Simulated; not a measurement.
According to DFT-PBE with PAW potentials, ZrMo2 in the cubic Laves (MgCu2 type) structure (Fd-3m) relaxes to a = 7.611 Å. Its formation energy from the elements is -0.14 eV/atom, with no fitted shifts.

Electronic character: metallic (no gap).

Measured, for comparison: ΔH_f (eV/atom) -0.06 [room temperature; 298 K; as given in Amanda Wang, Ryan Kingsbury, Matthew McDermott et al., Scientific Reports (2021), doi:10.1038/s41598-021-94550-5] against -0.14. The calculation is for a static lattice.

The first step of the workflow began from a Materials Project structure, measured or hypothetical; the Crystallography Open Database files this formula in space group No. 227, but the cells were not matched. Its standing as an ambient phase is unchecked. Symmetry was held in the PBE relaxation; whether a distortion lowers the energy is not shown. No spin polarisation was allowed. The references are the lowest solids computed at this level, not always the standard phases. Spin–orbit coupling is left out wherever it is not named.

Potentials: the later of the program's two PAW sets.
